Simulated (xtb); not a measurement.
xtb input (GFN2-xTB):

```bash
xtb mol.xyz --gfn 2 --sp --chrg 1 --uhf 0
```
mol.xyz:
```
10

C      0.02216329     1.27259407    -0.25454176
O      0.03476913     0.00145880     0.52664644
C      0.00976330    -1.27429895    -0.24666827
H      0.07084685     2.06943035     0.48062170
H      0.91860218     1.24270488    -0.86432977
H     -0.88570640     1.30663167    -0.85134996
H      0.05070786    -2.06701103     0.49340913
H     -0.89841275    -1.30318417    -0.84328195
H      0.90643236    -1.25691049    -0.85660244
H     -0.63218269     0.00689771     1.23562197
```

Output:

```
           -------------------------------------------------
          |                Calculation Setup                |
           -------------------------------------------------

           -------------------------------------------------
          |                 G F N 2 - x T B                 |
           -------------------------------------------------

        Reference                      10.1021/acs.jctc.8b01176
      * Hamiltonian:
        H0-scaling (s, p, d)           1.850000    2.230000    2.230000
        zeta-weighting                 0.500000
      * Dispersion:
        s8                             2.700000
        a1                             0.520000
        a2                             5.000000
        s9                             5.000000
      * Repulsion:
        kExp                           1.500000    1.000000
        rExp                           1.000000
      * Coulomb:
        alpha                          2.000000
        third order                    shell-resolved
        anisotropic                    true
        a3                             3.000000
        a5                             4.000000
        cn-shift                       1.200000
        cn-exp                         4.000000
        max-rad                        5.000000

          ...................................................
          :                      SETUP                      :
          :.................................................:
          :  # basis functions                  19          :
          :  # atomic orbitals                  19          :
          :  # shells                           13          :
          :  # electrons                        20          :
          :  max. iterations                   250          :
          :  Hamiltonian                  GFN2-xTB          :
          :  restarted?                      false          :
          :  GBSA solvation                  false          :
          :  PC potential                    false          :
          :  electronic temp.          300.0000000     K    :
          :  accuracy                    1.0000000          :
          :  -> integral cutoff          0.2500000E+02      :
          :  -> integral neglect         0.1000000E-07      :
          :  -> SCF convergence          0.1000000E-05 Eh   :
          :  -> wf. convergence          0.1000000E-03 e    :
          :  Broyden damping             0.4000000          :
          :  net charge                          1          :
          :  unpaired electrons                  0          :
          ...................................................

 iter      E             dE          RMSdq      gap      omega  full diag
   1    -11.5430030 -0.115430E+02  0.413E+00    8.96       0.0  T
   2    -11.5511424 -0.813931E-02  0.272E+00    8.91       1.0  T
   3    -11.5521603 -0.101797E-02  0.329E-01    8.79       1.0  T
   4    -11.5524345 -0.274145E-03  0.117E-01    8.84       1.0  T
   5    -11.5524384 -0.392707E-05  0.281E-02    8.86       1.1  T
   6    -11.5524397 -0.126708E-05  0.900E-03    8.86       3.5  T
   7    -11.5524398 -0.892892E-07  0.282E-03    8.86      11.2  T
   8    -11.5524398 -0.299296E-07  0.761E-04    8.86      41.6  T
   9    -11.5524398 -0.106571E-08  0.979E-05    8.86     323.1  T

   *** convergence criteria satisfied after 9 iterations ***

         #    Occupation            Energy/Eh            Energy/eV
      -------------------------------------------------------------
         1        2.0000           -0.9843658             -26.7860
       ...           ...                  ...                  ...
         4        2.0000           -0.8260981             -22.4793
         5        2.0000           -0.7855280             -21.3753
         6        2.0000           -0.7718019             -21.0018
         7        2.0000           -0.7041098             -19.1598
         8        2.0000           -0.7013092             -19.0836
         9        2.0000           -0.6963518             -18.9487
        10        2.0000           -0.6757237             -18.3874 (HOMO)
        11                         -0.3502045              -9.5295 (LUMO)
        12                         -0.2155659              -5.8658
        13                         -0.1213353              -3.3017
        14                         -0.0753275              -2.0498
        15                         -0.0488345              -1.3289
       ...                                ...                  ...
        19                          0.0271764               0.7395
      -------------------------------------------------------------
                  HL-Gap            0.3255193 Eh            8.8578 eV
             Fermi-level           -0.5129641 Eh          -13.9585 eV

 SCC (total)                   0 d,  0 h,  0 min,  0.003 sec
 SCC setup                      ...        0 min,  0.000 sec (  2.421%)
 Dispersion                     ...        0 min,  0.000 sec (  1.503%)
 classical contributions        ...        0 min,  0.000 sec (  0.583%)
 integral evaluation            ...        0 min,  0.000 sec ( 12.398%)
 iterations                     ...        0 min,  0.002 sec ( 53.689%)
 molecular gradient             ...        0 min,  0.001 sec ( 25.521%)
 printout                       ...        0 min,  0.000 sec (  3.348%)

         :::::::::::::::::::::::::::::::::::::::::::::::::::::
         ::                     SUMMARY                     ::
         :::::::::::::::::::::::::::::::::::::::::::::::::::::
         :: total energy             -11.425653954864 Eh    ::
         :: gradient norm              0.043389741845 Eh/a0 ::
         :: HOMO-LUMO gap              8.857830107037 eV    ::
         ::.................................................::
         :: SCC energy               -11.552438983305 Eh    ::
         :: -> isotropic ES            0.108444441057 Eh    ::
         :: -> anisotropic ES         -0.004538616612 Eh    ::
         :: -> anisotropic XC          0.008551296408 Eh    ::
         :: -> dispersion             -0.002412799713 Eh    ::
         :: repulsion energy           0.126785028442 Eh    ::
         :: add. restraining           0.000000000000 Eh    ::
         :: total charge               1.000000000000 e     ::
         :::::::::::::::::::::::::::::::::::::::::::::::::::::

           -------------------------------------------------
          |                Property Printout                |
           -------------------------------------------------

    * Orbital Energies and Occupations

         #    Occupation            Energy/Eh            Energy/eV
      -------------------------------------------------------------
         1        2.0000           -0.9843658             -26.7860
         2        2.0000           -0.9007789             -24.5114
         3        2.0000           -0.8877620             -24.1572
         4        2.0000           -0.8260981             -22.4793
         5        2.0000           -0.7855280             -21.3753
         6        2.0000           -0.7718019             -21.0018
         7        2.0000           -0.7041098             -19.1598
         8        2.0000           -0.7013092             -19.0836
         9        2.0000           -0.6963518             -18.9487
        10        2.0000           -0.6757237             -18.3874 (HOMO)
        11                         -0.3502045              -9.5295 (LUMO)
        12                         -0.2155659              -5.8658
        13                         -0.1213353              -3.3017
        14                         -0.0753275              -2.0498
        15                         -0.0488345              -1.3289
Note: The following floating-point exceptions are signalling: IEEE_UNDERFLOW_FLAG IEEE_DENORMAL
normal termination of xtb
        16                          0.0075209               0.2047
        17                          0.0225792               0.6144
        18                          0.0269483               0.7333
        19                          0.0271764               0.7395
      -------------------------------------------------------------
                  HL-Gap            0.3255193 Eh            8.8578 eV
             Fermi-level           -0.5129641 Eh          -13.9585 eV

     #   Z          covCN         q      C6AA      α(0)
     1   6 C        3.613    -0.032    21.668     6.719
     2   8 O        2.477    -0.122    16.127     5.424
     3   6 C        3.613    -0.032    21.668     6.719
     4   1 H        0.925     0.138     1.474     1.899
     5   1 H        0.925     0.143     1.442     1.878
     6   1 H        0.925     0.122     1.595     1.975
     7   1 H        0.925     0.138     1.474     1.899
     8   1 H        0.925     0.122     1.595     1.975
     9   1 H        0.925     0.143     1.442     1.878
    10   1 H        0.804     0.381     0.521     1.134

 Mol. C6AA /au·bohr⁶  :        455.848655
 Mol. C8AA /au·bohr⁸  :       9212.829818
 Mol. α(0) /au        :         31.498611

Wiberg/Mayer (AO) data.
largest (>0.10) Wiberg bond orders for each atom

 ---------------------------------------------------------------------------
     #   Z sym  total        # sym  WBO       # sym  WBO       # sym  WBO
 ---------------------------------------------------------------------------
     1   6 C    3.809 --     6 H    0.975     5 H    0.969     4 H    0.967
                             2 O    0.869
     2   8 O    2.590 --     3 C    0.869     1 C    0.869    10 H    0.834
     3   6 C    3.809 --     8 H    0.975     9 H    0.969     7 H    0.967
                             2 O    0.869
     4   1 H    0.981 --     1 C    0.967
     5   1 H    0.980 --     1 C    0.969
     6   1 H    0.985 --     1 C    0.975
     7   1 H    0.981 --     3 C    0.967
     8   1 H    0.985 --     3 C    0.975
     9   1 H    0.980 --     3 C    0.969
    10   1 H    0.855 --     2 O    0.834
 ---------------------------------------------------------------------------

Topologies differ in total number of bonds
Writing topology from bond orders to xtbtopo.mol

molecular dipole:
                 x           y           z       tot (Debye)
 q only:       -0.354       0.002       0.197
   full:       -0.538       0.004       0.367       1.655
molecular quadrupole (traceless):
                xx          xy          yy          xz          yz          zz
 q only:       -3.151       0.030       4.101      -1.771      -0.007      -0.951
  q+dip:       -1.492       0.008       1.673      -2.270       0.005      -0.180
   full:       -2.316       0.017       2.646      -2.324       0.002      -0.330

           -------------------------------------------------
          | TOTAL ENERGY              -11.425653954864 Eh   |
          | GRADIENT NORM               0.043389741845 Eh/α |
          | HOMO-LUMO GAP               8.857830107037 eV   |
           -------------------------------------------------

------------------------------------------------------------------------
------------------------------------------------------------------------
 total:
 SCF:
```

It need not be the lowest isomer of its formula.
